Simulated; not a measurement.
# SiHO2 (doublet): PBE, r2SCAN, PBE0, B3LYP, wB97X-V over vertical spin and charge gaps and displaced geometries, cc-pVDZ, part 2 of 3

Gaussian basis; cc-pVDZ, all electrons in the functionals. The steps go on from the part before.

**14. PBE0, charge 0, doublet**

Contents of in.yaml:

```yaml
crystal:
  periodic: [false, false, false]
  atoms:
    - {symbol: O, position_ang: [0.000000, 0.199858, 1.434628]}
    - {symbol: O, position_ang: [0.000000, 0.406627, -1.385152]}
    - {symbol: Si, position_ang: [0.000000, -0.387106, -0.083158]}
    - {symbol: H, position_ang: [0.000000, 1.159459, 1.531796]}
basis:
  gaussian: {orbitals: cc-pVDZ}
magnetization: {spin_polarized: true, initial_magnetization: 1}
hamiltonian: {xc: {name: PBE0}}
output: {forces: true, orbitals: {seedname: orbitals}}
```

Command:

```bash
$ dft run in.yaml --threads 1 --pin off --events-out ev --progress --plain --max-ram 2393MiB
```

Log:

```text
Functional definition: PBE0
  name "PBE0"
  cite "Adamo & Barone, J. Chem. Phys. 110, 6158 (1999) doi:10.1063/1.478522"
  cite "Perdew, Burke & Ernzerhof, Phys. Rev. Lett. 77, 3865 (1996) doi:10.1103/PhysRevLett.77.3865"
  parent pbe
  parameter a = 0.25
  parameter kappa = 0.804
  parameter beta = 0.06672455060314922
  exchange = (1 - a)*pbe_x(kappa = kappa, mu = beta*pi^2/3) + a*exact_x
  correlation = pbe_c(beta = beta)
484 factors; integrals over basis functions are off by at most 1.4e-3 eV
mean field evaluation 1: about -11970.2798 eV, gradient 5.0e1 eV
mean field evaluation 2: about -11916.4021 eV, gradient 1.1e2 eV
mean field evaluation 4: about -11979.6151 eV, gradient 7.4e0 eV
mean field evaluation 8: about -11979.9261 eV, gradient 8.3e-1 eV
mean field evaluation 16: about -11979.9303 eV, gradient 8.8e-4 eV
mean field -11979.93030456 eV, -440.2543184043 hartree, gradient 4.7e-5 eV, S^2 0.755471; 0 other end points of the search recorded, 0 dependent functions left out
the calculation of the forces begins
reference -11979.93032371 eV, -440.2543191079 hartree; 16, 15 occupied and 35, 36 virtual orbitals, 484 factors
Total energy: -11979.93032371 eV, -440.2543191079 hartree
Atom 0 at     0.000000     0.199858     1.434628 Å, force     0.000000     0.242105     1.266014 eV/Å
Atom 1 at     0.000000     0.406627    -1.385152 Å, force     0.000000     0.948972    -1.522292 eV/Å
Atom 2 at     0.000000    -0.387106    -0.083158 Å, force    -0.000000    -1.451478     0.244873 eV/Å
Atom 3 at     0.000000     1.159459     1.531796 Å, force    -0.000000     0.260401     0.011405 eV/Å
Dipole moment:     0.000000     0.029399     0.536233 e Å
```

Run time: 1.8 s. Hardware: 1 thread of Arm Neoverse V2, shared host.

From the report: ⟨S²⟩ of the determinant 0.755 (pure doublet: 0.75).

The fields below are evaluated on a grid from the run's orbitals.

Frontier orbitals at PBE0/cc-pVDZ (alpha spin), with the share of their density that lies nearest to each atom:

| orbital | energy (eV) | lies on |
| --- | --- | --- |
| HOMO | -7.43 | Si3 58 %; O2 30 %; O1 9 % |
| LUMO | -1.08 | Si3 66 %; O2 20 %; O1 13 % |

ELF in a plane through or near 4 of the atoms.

Values, 10 rows by 14 columns:
```
0.00 0.00 0.00 0.00 0.02 0.13 0.15 0.04 0.00 0.00 0.00 0.00 0.00 0.00
0.00 0.00 0.00 0.13 0.62 0.89 0.92 0.44 0.03 0.00 0.00 0.00 0.00 0.00
0.00 0.00 0.02 0.28 0.72 0.97 0.97 0.30 0.05 0.07 0.02 0.00 0.00 0.00
0.00 0.00 0.02 0.14 0.43 0.25 0.22 0.29 0.60 0.81 0.48 0.03 0.00 0.00
0.00 0.00 0.20 0.54 0.68 0.30 0.80 0.58 0.25 0.76 0.47 0.05 0.00 0.00
0.00 0.01 0.45 0.85 0.53 0.79 0.19 0.57 0.75 0.87 0.36 0.02 0.00 0.00
0.00 0.00 0.36 0.82 0.83 0.78 0.40 0.09 0.75 0.96 0.66 0.03 0.00 0.00
0.00 0.00 0.09 0.43 0.64 0.50 0.18 0.00 0.29 0.65 0.29 0.00 0.00 0.00
0.00 0.00 0.00 0.01 0.05 0.02 0.00 0.00 0.00 0.00 0.00 0.00 0.00 0.00
0.00 0.00 0.00 0.00 0.00 0.00 0.00 0.00 0.00 0.00 0.00 0.00 0.00 0.00
```
The map spans 8.6 Å across and 6.4 Å up, centred on the molecule. Atoms in the plane (x, y in Å): O1 (1.0, 0.4), O2 (-1.7, -0.4), Si3 (-0.6, 0.6), H4 (1.3, -0.6).

log10 of the density (e/Å³) in the same plane.

Ten even steps from ' ' (-4.0) to '@' (1.6):
```
            ......::::::::::::....                      
          ....::::::--------::::::....                  
        ....::::--==========----::::::..                
      ....::::----====++++======----::::..              
      ..::::----==++++++++++++======----::..            
      ..::----==++++********++++++++++====--..          
      ::::--====++****######**********++==--::..        
      ::--====++++**##@@@@%%**########**++==--..        
    ..--==++++****####@@@@%%##%%%%@@%%**++==--::        
    ..--==++**################%%%%@@%%**++==--::        
    ..--++**##%%%%%%##********####%%##**++==--..        
    ::==++**##%%@@%%##**********######**++==--..        
    ..--==++**##%%####**++++++++******++==--::..        
    ..--==++++**##****++++======++++++====--..          
      ::--==++++++++++====------======----::..          
        ::----======----::::....::::::::....            
          ..::::----::::....    ........                
              ..........                                
                                                        
                                                        
```
The map spans 8.6 Å across and 6.4 Å up, centred on the molecule. Atoms in the plane (x, y in Å): O1 (1.0, 0.4), O2 (-1.7, -0.4), Si3 (-0.6, 0.6), H4 (1.3, -0.6).

On the surface of density 0.002 e/bohr³ the electrostatic potential runs from -1.85 V near O2 to 2.82 V near H4.

The spin density lies nearest to Si3 63 %; O2 27 %; O1 8 %.

**15. PBE0, charge 0, quartet**

Edit in.yaml of step 14 so:

```diff
@@ -9,3 +9,3 @@
   gaussian: {orbitals: cc-pVDZ}
-magnetization: {spin_polarized: true, initial_magnetization: 1}
+magnetization: {spin_polarized: true, initial_magnetization: 3}
 hamiltonian: {xc: {name: PBE0}}
```

Same command.

Log:

```text
Functional definition: PBE0
  name "PBE0"
  cite "Adamo & Barone, J. Chem. Phys. 110, 6158 (1999) doi:10.1063/1.478522"
  cite "Perdew, Burke & Ernzerhof, Phys. Rev. Lett. 77, 3865 (1996) doi:10.1103/PhysRevLett.77.3865"
  parent pbe
  parameter a = 0.25
  parameter kappa = 0.804
  parameter beta = 0.06672455060314922
  exchange = (1 - a)*pbe_x(kappa = kappa, mu = beta*pi^2/3) + a*exact_x
  correlation = pbe_c(beta = beta)
485 factors; integrals over basis functions are off by at most 1.4e-3 eV
mean field evaluation 1: about -11970.9987 eV, gradient 3.3e1 eV
mean field evaluation 2: about -11965.3817 eV, gradient 5.0e1 eV
mean field evaluation 4: about -11974.7345 eV, gradient 2.2e0 eV
mean field evaluation 8: about -11974.8818 eV, gradient 2.4e-1 eV
mean field evaluation 16: about -11974.8838 eV, gradient 2.7e-3 eV
mean field evaluation 32: about -11975.0766 eV, gradient 5.5e-1 eV
mean field -11975.08398488 eV, -440.0762194410 hartree, gradient 3.8e-6 eV, S^2 3.753790; 2 other end points of the search recorded, 0 dependent functions left out
the calculation of the forces begins
reference -11975.08400613 eV, -440.0762202219 hartree; 17, 14 occupied and 34, 37 virtual orbitals, 485 factors
Total energy: -11975.08400613 eV, -440.0762202219 hartree
Atom 0 at     0.000000     0.199858     1.434628 Å, force     0.000000     1.176221     2.034218 eV/Å
Atom 1 at     0.000000     0.406627    -1.385152 Å, force     0.000000     5.389602    -8.040743 eV/Å
Atom 2 at     0.000000    -0.387106    -0.083158 Å, force    -0.000000    -6.687142     5.908153 eV/Å
Atom 3 at     0.000000     1.159459     1.531796 Å, force    -0.000000     0.121320     0.098372 eV/Å
Dipole moment:     0.000000     0.298121     0.097596 e Å
```

Wall time 4.5 s (1 thread of Arm Neoverse V2, shared host).

From the report: ⟨S²⟩ of the determinant 3.754 (pure quartet: 3.75).

From charge 0, doublet: +111.8 kcal/mol.

**16. PBE0, charge 1, singlet**

Edit in.yaml of step 15 so:

```diff
@@ -9,3 +9,4 @@
   gaussian: {orbitals: cc-pVDZ}
-magnetization: {spin_polarized: true, initial_magnetization: 3}
+total_charge: 1
+magnetization: {spin_polarized: true, initial_magnetization: 0}
 hamiltonian: {xc: {name: PBE0}}
```

Launched as before.

Log:

```text
Functional definition: PBE0
  name "PBE0"
  cite "Adamo & Barone, J. Chem. Phys. 110, 6158 (1999) doi:10.1063/1.478522"
  cite "Perdew, Burke & Ernzerhof, Phys. Rev. Lett. 77, 3865 (1996) doi:10.1103/PhysRevLett.77.3865"
  parent pbe
  parameter a = 0.25
  parameter kappa = 0.804
  parameter beta = 0.06672455060314922
  exchange = (1 - a)*pbe_x(kappa = kappa, mu = beta*pi^2/3) + a*exact_x
  correlation = pbe_c(beta = beta)
484 factors; integrals over basis functions are off by at most 1.4e-3 eV
mean field evaluation 1: about -11945.2410 eV, gradient 7.8e1 eV
mean field evaluation 2: about -11802.5206 eV, gradient 1.6e2 eV
mean field evaluation 4: about -11966.9774 eV, gradient 2.8e1 eV
mean field evaluation 8: about -11969.6870 eV, gradient 2.6e-1 eV
mean field evaluation 16: about -11969.7875 eV, gradient 4.9e-4 eV
mean field evaluation 32: about -11961.3504 eV, gradient 2.0e1 eV
mean field -11969.82943807 eV, -439.8831184071 hartree, gradient 2.2e-5 eV, S^2 0.264915; 4 other end points of the search recorded, 0 dependent functions left out
the calculation of the forces begins
reference -11969.82945701 eV, -439.8831191032 hartree; 15, 15 occupied and 36, 36 virtual orbitals, 484 factors
Total energy: -11969.82945701 eV, -439.8831191032 hartree
Atom 0 at     0.000000     0.199858     1.434628 Å, force     0.000000    -2.029439    -0.209842 eV/Å
Atom 1 at     0.000000     0.406627    -1.385152 Å, force     0.000000     0.094815    -2.180971 eV/Å
Atom 2 at     0.000000    -0.387106    -0.083158 Å, force    -0.000000     1.111644     2.403969 eV/Å
Atom 3 at     0.000000     1.159459     1.531796 Å, force     0.000000     0.822981    -0.013156 eV/Å
Dipole moment:     0.000000    -0.299430     0.361200 e Å
```

Run time: 3 s. Hardware: 1 thread of Arm Neoverse V2, shared host.

From the report: ⟨S²⟩ of the determinant 0.265 (pure singlet: 0.00).

From charge 0, doublet: +232.9 kcal/mol.

**17. PBE0, charge 1, triplet**

Edit in.yaml of step 16 so:

```diff
@@ -10,4 +10,4 @@
 total_charge: 1
-magnetization: {spin_polarized: true, initial_magnetization: 0}
+magnetization: {spin_polarized: true, initial_magnetization: 2}
 hamiltonian: {xc: {name: PBE0}}
-output: {forces: true, orbitals: {seedname: orbitals}}
+output: {orbitals: {seedname: orbitals}}
```

Same command.

Log (excerpt; [...] marks lines left out):

```text
Functional definition: PBE0
  name "PBE0"
  cite "Adamo & Barone, J. Chem. Phys. 110, 6158 (1999) doi:10.1063/1.478522"
  cite "Perdew, Burke & Ernzerhof, Phys. Rev. Lett. 77, 3865 (1996) doi:10.1103/PhysRevLett.77.3865"
  parent pbe
[...]
484 factors; integrals over basis functions are off by at most 1.4e-3 eV
[...]
mean field -11968.79636633 eV, -439.8451537211 hartree, gradient 4.2e-6 eV, S^2 2.005382; 1 other end points of the search recorded, 0 dependent functions left out
reference -11968.79638583 eV, -439.8451544375 hartree; 16, 14 occupied and 35, 37 virtual orbitals, 484 factors
Total energy: -11968.79638583 eV, -439.8451544375 hartree
```

Wall time 2.3 s (1 thread of Arm Neoverse V2, shared host).

From the report: ⟨S²⟩ of the determinant 2.005 (pure triplet: 2.00).

From charge 0, doublet: +256.8 kcal/mol.

**18. PBE0, displaced geometry v1**

Contents of in.yaml:

```yaml
crystal:
  periodic: [false, false, false]
  atoms:
    - {symbol: O, position_ang: [-0.020531, 0.184565, 1.462662]}
    - {symbol: O, position_ang: [-0.021364, 0.375191, -1.368271]}
    - {symbol: Si, position_ang: [0.026600, -0.359232, -0.108891]}
    - {symbol: H, position_ang: [-0.076177, 1.124519, 1.535866]}
basis:
  gaussian: {orbitals: cc-pVDZ}
magnetization: {spin_polarized: true, initial_magnetization: 1}
hamiltonian: {xc: {name: PBE0}}
output: {forces: true, orbitals: {seedname: orbitals}}
```

The command is unchanged.

Log:

```text
Functional definition: PBE0
  name "PBE0"
  cite "Adamo & Barone, J. Chem. Phys. 110, 6158 (1999) doi:10.1063/1.478522"
  cite "Perdew, Burke & Ernzerhof, Phys. Rev. Lett. 77, 3865 (1996) doi:10.1103/PhysRevLett.77.3865"
  parent pbe
  parameter a = 0.25
  parameter kappa = 0.804
  parameter beta = 0.06672455060314922
  exchange = (1 - a)*pbe_x(kappa = kappa, mu = beta*pi^2/3) + a*exact_x
  correlation = pbe_c(beta = beta)
484 factors; integrals over basis functions are off by at most 1.3e-3 eV
mean field evaluation 1: about -11970.0421 eV, gradient 5.0e1 eV
mean field evaluation 2: about -11924.4148 eV, gradient 1.1e2 eV
mean field evaluation 4: about -11979.3759 eV, gradient 7.2e0 eV
mean field evaluation 8: about -11979.6800 eV, gradient 1.4e-1 eV
mean field evaluation 16: about -11979.6802 eV, gradient 3.9e-4 eV
mean field -11979.68016235 eV, -440.2451258476 hartree, gradient 2.7e-5 eV, S^2 0.754418; 0 other end points of the search recorded, 0 dependent functions left out
the calculation of the forces begins
reference -11979.68018163 eV, -440.2451265561 hartree; 16, 15 occupied and 35, 36 virtual orbitals, 484 factors
Total energy: -11979.68018163 eV, -440.2451265561 hartree
Atom 0 at    -0.020531     0.184565     1.462662 Å, force     0.077313    -1.198149     0.066999 eV/Å
Atom 1 at    -0.021364     0.375191    -1.368271 Å, force    -0.208841     3.248662    -5.293210 eV/Å
Atom 2 at     0.026600    -0.359232    -0.108891 Å, force     0.224468    -3.508872     5.040591 eV/Å
Atom 3 at    -0.076177     1.124519     1.535866 Å, force    -0.092940     1.458358     0.185619 eV/Å
Dipole moment:     0.000297     0.033260     0.476392 e Å
```

Wall time 1.8 s (1 thread of Arm Neoverse V2, shared host).

From the report: ⟨S²⟩ of the determinant 0.754 (pure doublet: 0.75).

From charge 0, doublet: +5.8 kcal/mol.

**19. PBE0, displaced geometry v2**

Contents of in.yaml:

```yaml
crystal:
  periodic: [false, false, false]
  atoms:
    - {symbol: O, position_ang: [0.083836, 0.210030, 1.429665]}
    - {symbol: O, position_ang: [-0.081038, 0.425173, -1.378521]}
    - {symbol: Si, position_ang: [-0.004418, -0.400984, -0.084707]}
    - {symbol: H, position_ang: [0.078691, 1.090311, 1.548461]}
basis:
  gaussian: {orbitals: cc-pVDZ}
magnetization: {spin_polarized: true, initial_magnetization: 1}
hamiltonian: {xc: {name: PBE0}}
output: {orbitals: {seedname: orbitals}}
```

Same command.

Log (excerpt; [...] marks lines left out):

```text
Functional definition: PBE0
  name "PBE0"
  cite "Adamo & Barone, J. Chem. Phys. 110, 6158 (1999) doi:10.1063/1.478522"
  cite "Perdew, Burke & Ernzerhof, Phys. Rev. Lett. 77, 3865 (1996) doi:10.1103/PhysRevLett.77.3865"
  parent pbe
[...]
483 factors; integrals over basis functions are off by at most 1.5e-3 eV
[...]
mean field -11979.75559157 eV, -440.2478978203 hartree, gradient 5.4e-5 eV, S^2 0.756018; 0 other end points of the search recorded, 0 dependent functions left out
reference -11979.75561082 eV, -440.2478985277 hartree; 16, 15 occupied and 35, 36 virtual orbitals, 483 factors
Total energy: -11979.75561082 eV, -440.2478985277 hartree
```

It took 1.6 s on 1 thread of Arm Neoverse V2, shared host.

From the report: ⟨S²⟩ of the determinant 0.756 (pure doublet: 0.75).

From charge 0, doublet: +4.0 kcal/mol.

The fields below are evaluated on a grid from the run's orbitals.

Frontier orbitals at PBE0/cc-pVDZ (alpha spin), with the share of their density that lies nearest to each atom:

```
orbital  energy (eV)                     lies on
 HOMO-1        -8.95  O2 79 %; Si3 11 %; O1 10 %
   HOMO        -7.56   Si3 58 %; O2 31 %; O1 9 %
   LUMO        -1.18  Si3 67 %; O2 19 %; O1 12 %
```

ELF in a plane through or near 4 of the atoms.

Values, 10 rows by 14 columns:
```
0.00 0.00 0.00 0.00 0.00 0.00 0.01 0.12 0.13 0.09 0.00 0.00 0.00 0.00
0.00 0.00 0.00 0.00 0.00 0.01 0.19 0.86 0.93 0.82 0.36 0.02 0.00 0.00
0.00 0.00 0.00 0.00 0.04 0.05 0.10 0.91 0.98 0.92 0.51 0.10 0.00 0.00
0.00 0.00 0.00 0.20 0.69 0.71 0.37 0.18 0.12 0.55 0.26 0.06 0.00 0.00
0.00 0.00 0.01 0.22 0.76 0.46 0.81 0.47 0.70 0.44 0.63 0.40 0.06 0.00
0.00 0.00 0.00 0.11 0.66 0.77 0.73 0.22 0.40 0.71 0.85 0.71 0.19 0.00
0.00 0.00 0.00 0.19 0.75 0.91 0.34 0.13 0.64 0.81 0.87 0.64 0.12 0.00
0.00 0.00 0.00 0.02 0.41 0.44 0.05 0.04 0.34 0.60 0.56 0.23 0.02 0.00
0.00 0.00 0.00 0.00 0.00 0.00 0.00 0.00 0.01 0.04 0.03 0.00 0.00 0.00
0.00 0.00 0.00 0.00 0.00 0.00 0.00 0.00 0.00 0.00 0.00 0.00 0.00 0.00
```
The map spans 8.6 Å across and 6.5 Å up, centred on the molecule. Atoms in the plane (x, y in Å): O1 (-1.0, 0.3), O2 (1.7, -0.4), Si3 (0.6, 0.6), H4 (-1.3, -0.5).

On the surface of density 0.002 e/bohr³ the electrostatic potential runs from -1.83 V near O2 to 2.82 V near H4.

The spin density lies nearest to Si3 62 %; O2 28 %; O1 8 %.

**20. B3LYP, charge 0, doublet**

Contents of in.yaml:

```yaml
crystal:
  periodic: [false, false, false]
  atoms:
    - {symbol: O, position_ang: [0.000000, 0.199858, 1.434628]}
    - {symbol: O, position_ang: [0.000000, 0.406627, -1.385152]}
    - {symbol: Si, position_ang: [0.000000, -0.387106, -0.083158]}
    - {symbol: H, position_ang: [0.000000, 1.159459, 1.531796]}
basis:
  gaussian: {orbitals: cc-pVDZ}
magnetization: {spin_polarized: true, initial_magnetization: 1}
hamiltonian: {xc: {name: B3LYP}}
```

Same command.

Log (excerpt; [...] marks lines left out):

```text
Functional definition: B3LYP
  name "B3LYP"
  cite "Stephens, Devlin, Chabalowski & Frisch, J. Phys. Chem. 98, 11623 (1994) doi:10.1021/j100096a001"
  cite "Becke, Phys. Rev. A 38, 3098 (1988) doi:10.1103/PhysRevA.38.3098"
  cite "Lee, Yang & Parr, Phys. Rev. B 37, 785 (1988) doi:10.1103/PhysRevB.37.785"
  cite "Vosko, Wilk & Nusair, Can. J. Phys. 58, 1200 (1980) doi:10.1139/p80-159"
[...]
484 factors; integrals over basis functions are off by at most 1.4e-3 eV
[...]
mean field -11988.06688548 eV, -440.5533322377 hartree, gradient 4.1e-5 eV, S^2 0.754264; 0 other end points of the search recorded, 0 dependent functions left out
reference -11988.06705781 eV, -440.5533385706 hartree; 16, 15 occupied and 35, 36 virtual orbitals, 484 factors
Total energy: -11988.06705781 eV, -440.5533385706 hartree
```

Wall time 1.6 s (1 thread of Arm Neoverse V2, shared host).

From the report: ⟨S²⟩ of the determinant 0.754 (pure doublet: 0.75).

**21. B3LYP, charge 0, quartet**

Edit in.yaml of step 20 so:

```diff
@@ -9,3 +9,3 @@
   gaussian: {orbitals: cc-pVDZ}
-magnetization: {spin_polarized: true, initial_magnetization: 1}
+magnetization: {spin_polarized: true, initial_magnetization: 3}
 hamiltonian: {xc: {name: B3LYP}}
```

The command is unchanged.

Log (excerpt; [...] marks lines left out):

```text
Functional definition: B3LYP
  name "B3LYP"
  cite "Stephens, Devlin, Chabalowski & Frisch, J. Phys. Chem. 98, 11623 (1994) doi:10.1021/j100096a001"
  cite "Becke, Phys. Rev. A 38, 3098 (1988) doi:10.1103/PhysRevA.38.3098"
  cite "Lee, Yang & Parr, Phys. Rev. B 37, 785 (1988) doi:10.1103/PhysRevB.37.785"
  cite "Vosko, Wilk & Nusair, Can. J. Phys. 58, 1200 (1980) doi:10.1139/p80-159"
[...]
485 factors; integrals over basis functions are off by at most 1.4e-3 eV
[...]
mean field -11983.02009408 eV, -440.3678660748 hartree, gradient 2.7e-6 eV, S^2 3.753928; 2 other end points of the search recorded, 0 dependent functions left out
reference -11983.02026996 eV, -440.3678725382 hartree; 17, 14 occupied and 34, 37 virtual orbitals, 485 factors
Total energy: -11983.02026996 eV, -440.3678725382 hartree
```

It took 4.3 s on 1 thread of Arm Neoverse V2, shared host.

From the report: ⟨S²⟩ of the determinant 3.754 (pure quartet: 3.75).

From charge 0, doublet: +116.4 kcal/mol.

**22. B3LYP, charge 1, singlet**

Edit in.yaml of step 21 so:

```diff
@@ -9,3 +9,4 @@
   gaussian: {orbitals: cc-pVDZ}
-magnetization: {spin_polarized: true, initial_magnetization: 3}
+total_charge: 1
+magnetization: {spin_polarized: true, initial_magnetization: 0}
 hamiltonian: {xc: {name: B3LYP}}
```

Launched as before.

Log (excerpt; [...] marks lines left out):

```text
Functional definition: B3LYP
  name "B3LYP"
  cite "Stephens, Devlin, Chabalowski & Frisch, J. Phys. Chem. 98, 11623 (1994) doi:10.1021/j100096a001"
  cite "Becke, Phys. Rev. A 38, 3098 (1988) doi:10.1103/PhysRevA.38.3098"
  cite "Lee, Yang & Parr, Phys. Rev. B 37, 785 (1988) doi:10.1103/PhysRevB.37.785"
  cite "Vosko, Wilk & Nusair, Can. J. Phys. 58, 1200 (1980) doi:10.1139/p80-159"
[...]
484 factors; integrals over basis functions are off by at most 1.4e-3 eV
[...]
mean field -11978.01173324 eV, -440.1838122086 hartree, gradient 2.9e-5 eV, S^2 0.145134; 4 other end points of the search recorded, 0 dependent functions left out
reference -11978.01189967 eV, -440.1838183246 hartree; 15, 15 occupied and 36, 36 virtual orbitals, 484 factors
Total energy: -11978.01189967 eV, -440.1838183246 hartree
```

Run time: 3.1 s. Hardware: 1 thread of Arm Neoverse V2, shared host.

From the report: ⟨S²⟩ of the determinant 0.145 (pure singlet: 0.00).

From charge 0, doublet: +231.9 kcal/mol.

**23. B3LYP, charge 1, triplet**

Edit in.yaml of step 22 so:

```diff
@@ -10,3 +10,3 @@
 total_charge: 1
-magnetization: {spin_polarized: true, initial_magnetization: 0}
+magnetization: {spin_polarized: true, initial_magnetization: 2}
 hamiltonian: {xc: {name: B3LYP}}
```

The command is unchanged.

Log (excerpt; [...] marks lines left out):

```text
Functional definition: B3LYP
  name "B3LYP"
  cite "Stephens, Devlin, Chabalowski & Frisch, J. Phys. Chem. 98, 11623 (1994) doi:10.1021/j100096a001"
  cite "Becke, Phys. Rev. A 38, 3098 (1988) doi:10.1103/PhysRevA.38.3098"
  cite "Lee, Yang & Parr, Phys. Rev. B 37, 785 (1988) doi:10.1103/PhysRevB.37.785"
  cite "Vosko, Wilk & Nusair, Can. J. Phys. 58, 1200 (1980) doi:10.1139/p80-159"
[...]
484 factors; integrals over basis functions are off by at most 1.4e-3 eV
[...]
mean field -11976.85864782 eV, -440.1414371009 hartree, gradient 4.8e-6 eV, S^2 2.005222; 1 other end points of the search recorded, 0 dependent functions left out
reference -11976.85881530 eV, -440.1414432557 hartree; 16, 14 occupied and 35, 37 virtual orbitals, 484 factors
Total energy: -11976.85881530 eV, -440.1414432557 hartree
```

Wall time 2.2 s (1 thread of Arm Neoverse V2, shared host).

From the report: ⟨S²⟩ of the determinant 2.005 (pure triplet: 2.00).

From charge 0, doublet: +258.5 kcal/mol.

(Part 2 of 3 ends here.)
